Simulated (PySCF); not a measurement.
**BH2O (SMILES [BH]O): UB2PLYP/STO-6G**

Aim: the energy change on altering one bond length of BH2O at UB2PLYP/STO-6G, from 2 runs. Input form: a Python script.

The calculation is run with PySCF 2.14.0.

21 further runs of the same task are left out: 8 that didn't finish, 13 set aside as unsound or not needed.

## (1) The system as given

The species is BH2O (4 atoms), meant as a doublet with charge 0. SMILES: `[BH]O`. The shape is that of a PBE0-D4/def2-TZVP optimisation.

Bond lengths: B1–O2 1.333 Å, B1–H3 1.201 Å, O2–H4 0.961 Å. Angles: B1–O2–H4 114.6°, O2–B1–H3 121.0°.

## (2) A single-point energy at UB2PLYP/STO-6G

The input, run.py:

```python
from pyscf import gto, dft, mp

mol = gto.M(
    atom='''
B     -0.011527    -0.917462     0.733781
O      0.226200     1.028956    -0.847731
H     -2.011047    -1.950953     1.021019
H      1.901253     1.725698    -0.945430
''',
    verbose=4,
    unit='bohr',
    spin=1,
    max_memory=1860,
    basis='sto-6g',
)

myscf = dft.UKS(mol, xc='0.53*HF + 0.47*B88, 0.73*LYP')
myscf.conv_tol = 1e-10
myscf.grids.level = 5
myscf.kernel()
if not myscf.converged:
    myscf = myscf.newton().run(myscf.mo_coeff, myscf.mo_occ)

pt = mp.MP2(myscf, frozen=2).run()
e_final = myscf.e_tot + 0.27 * pt.e_corr
print('PT2 part  %.8f' % (0.27 * pt.e_corr))
print('E = %.10f Eh' % e_final)
```

Started as:

```sh
$ OMP_NUM_THREADS=1 python run.py
```

Standard output:

```text
PySCF version 2.14.0

[INPUT] num. atoms = 4
[INPUT] num. electrons = 15
[INPUT] charge = 0
[INPUT] spin (= nelec alpha-beta = 2S) = 1
[INPUT] symmetry False subgroup None
[INPUT] Mole.unit = bohr
[INPUT] Symbol           X                Y                Z      unit          X                Y                Z       unit  Magmom
[INPUT]  1 B     -0.006099825710  -0.485499982285   0.388300183006 AA   -0.011527000000  -0.917462000000   0.733781000000 Bohr   0.0
[INPUT]  2 O      0.119699885110   0.544500066239  -0.448599926190 AA    0.226200000000   1.028956000000  -0.847731000000 Bohr   0.0
[INPUT]  3 H     -1.064200242489  -1.032399867176   0.540299986716 AA   -2.011047000000  -1.950953000000   1.021019000000 Bohr   0.0
[INPUT]  4 H      1.006099759793   0.913200054530  -0.500300010520 AA    1.901253000000   1.725698000000  -0.945430000000 Bohr   0.0

nuclear repulsion = 25.9416955915942
number of shells = 8
number of NR pGTOs = 72
number of NR cGTOs = 12
basis = sto-6g
ecp = {}

******** <class 'pyscf.dft.uks.UKS'> ********
method = UKS
initial guess = minao
damping factor = 0
level_shift factor = 0
DIIS = <class 'pyscf.scf.diis.CDIIS'>
diis_start_cycle = 1
diis_space = 8
diis_damp = 0
SCF conv_tol = 1e-10
SCF conv_tol_grad = None
SCF max_cycles = 50
direct_scf = True
direct_scf_tol = 1e-13
number electrons alpha = 8  beta = 7
XC library pyscf.dft.libxc version 7.0.0
    S. Lehtola, C. Steigemann, M. J.T. Oliveira, and M. A.L. Marques.,  SoftwareX 7, 1–5 (2018)
XC functionals = 0.53*HF + 0.47*B88, 0.73*LYP
    A. D. Becke.,  Phys. Rev. A 38, 3098 (1988)
    C. Lee, W. Yang, and R. G. Parr.,  Phys. Rev. B 37, 785 (1988)
    B. Miehlich, A. Savin, H. Stoll, and H. Preuss.,  Chem. Phys. Lett. 157, 200 (1989)
radial grids:
    Treutler-Ahlrichs [JCP 102, 346 (1995); DOI:10.1063/1.469408] (M4) radial grids

becke partition: Becke, JCP 88, 2547 (1988); DOI:10.1063/1.454033
pruning grids: <function nwchem_prune>
grids dens level: 5
symmetrized grids: False
atomic radii adjust function: <function treutler_atomic_radii_adjust>
small_rho_cutoff = 0
Set gradient conv threshold to 1e-05
tot grids = 133216
init E= -100.763065458998
[... the frontier-level lines of each cycle are left out ...]


cycle= 1 E= -100.581287152688  delta_E= 0.182  |g|= 0.284  |ddm|=  1.7
cycle= 2 E= -100.600972285117  delta_E= -0.0197  |g|= 0.266  |ddm|= 0.644
cycle= 3 E= -100.641840337147  delta_E= -0.0409  |g|= 0.0212  |ddm|= 0.298
cycle= 4 E= -100.642552234467  delta_E= -0.000712  |g|= 0.00583  |ddm|= 0.0577
cycle= 5 E= -100.642633649235  delta_E= -8.14e-05  |g|= 0.00231  |ddm|= 0.0204
cycle= 6 E= -100.642647854754  delta_E= -1.42e-05  |g|= 0.000626  |ddm|= 0.00958
cycle= 7 E= -100.642648989426  delta_E= -1.13e-06  |g|= 0.000166  |ddm|= 0.00263
cycle= 8 E= -100.642649082646  delta_E= -9.32e-08  |g|= 4.02e-05  |ddm|= 0.000754
cycle= 9 E= -100.642649087753  delta_E= -5.11e-09  |g|= 7.26e-06  |ddm|= 0.000196
cycle= 10 E= -100.642649087872  delta_E= -1.19e-10  |g|= 1.02e-06  |ddm|= 3.05e-05
cycle= 11 E= -100.642649087874  delta_E= -1.96e-12  |g|= 2.92e-07  |ddm|= 3.28e-06
Extra cycle  E= -100.642649087874  delta_E= -1.71e-13  |g|= 1.42e-07  |ddm|= 6.73e-07
converged SCF energy = -100.642649087874  <S^2> = 0.75244458  2S+1 = 2.0024431

******** <class 'pyscf.mp.ump2.UMP2'> ********
nocc = (np.int64(6), np.int64(5)), nmo = (10, 10)
frozen orbitals 2
E(UMP2) = -100.741823600593  E_corr = -0.0991745127182878
E(SCS-UMP2) = -100.746301211739  E_corr = -0.103652123864277
E_corr(same-spin) = -0.0177199516126938
E_corr(oppo-spin) = -0.081454561105594
PT2 part  -0.02677712
E = -100.6694262063 Eh
```

Wall time 3.3 s (1 thread of Arm Neoverse V1, shared host); peak memory 0.17 GiB.

## (3) The distorted shape, same level

The input, job.py:

```python
from pyscf import gto, dft, mp

mol = gto.M(
    atom=[
    ('B', (-0.157060, -1.721503, 1.392582)),
    ('O', (0.119700, 0.544500, -0.448600)),
    ('H', (-1.215160, -2.268403, 1.544582)),
    ('H', (1.006100, 0.913200, -0.500300)),
],
    charge=0,
    spin=1,
    basis='sto-6g',
    max_memory=1860,
    verbose=3,
)

myscf = dft.UKS(mol, xc='0.53*HF + 0.47*B88, 0.73*LYP')
myscf.conv_tol = 1e-10
myscf.grids.level = 5
myscf.kernel()
if not myscf.converged:
    myscf = myscf.newton().run(myscf.mo_coeff, myscf.mo_occ)

pt = mp.MP2(myscf, frozen=2).run()
e_final = myscf.e_tot + 0.27 * pt.e_corr
print('PT2 part  %.8f' % (0.27 * pt.e_corr))
print('E(%s) = %.9f' % ('B2PLYP', e_final))
```

Started as:

```sh
$ OMP_NUM_THREADS=1 python job.py
```

Standard output:

```text
converged SCF energy = -100.409014135839  <S^2> = 1.1565919  2S+1 = 2.3719965
E(UMP2) = -100.456758134766  E_corr = -0.0477439989276766
E(SCS-UMP2) = -100.465912342406  E_corr = -0.0568982065672146
PT2 part  -0.01289088
E(B2PLYP) = -100.421905016
```

Run time: 5.1 s. Hardware: 1 thread of Arm Neoverse V1, shared host; peak memory 0.17 GiB.

## (4) Summary of results

At UB2PLYP/STO-6G, 2 core orbitals frozen:

```
                                                                 quantity          value
                                                first shape: total energy  -100.66943 Eh
                                    first shape: dipole moment (SCF part)         1.80 D
    first shape: HOMO energy (SCF part's orbitals) (highest over α and β)       -4.23 eV
     first shape: LUMO energy (SCF part's orbitals) (lowest over α and β)        5.11 eV
                                                        first shape: ⟨S²⟩          0.752
                                            distorted shape: total energy  -100.42191 Eh
                                distorted shape: dipole moment (SCF part)         0.65 D
distorted shape: HOMO energy (SCF part's orbitals) (highest over α and β)       -5.04 eV
 distorted shape: LUMO energy (SCF part's orbitals) (lowest over α and β)        4.04 eV
                                                    distorted shape: ⟨S²⟩          1.157
        energy change with the B1–O2 bond stretched from 1.333 to 2.933 Å       6.735 eV
```

In words: With the B1–O2 bond stretched from 1.333 to 2.933 Å the energy rises by 6.74 eV (155 kcal/mol). The first shape isn't relaxed at this level, so the change isn't measured from a minimum. The minimal basis adds a large error of its own. ⟨S²⟩ (distorted shape) is 1.16 where a pure doublet has 0.75: the reference is spin-contaminated. Mulliken charges (distorted shape) run from -0.19 on O2 to +0.18 on H4.
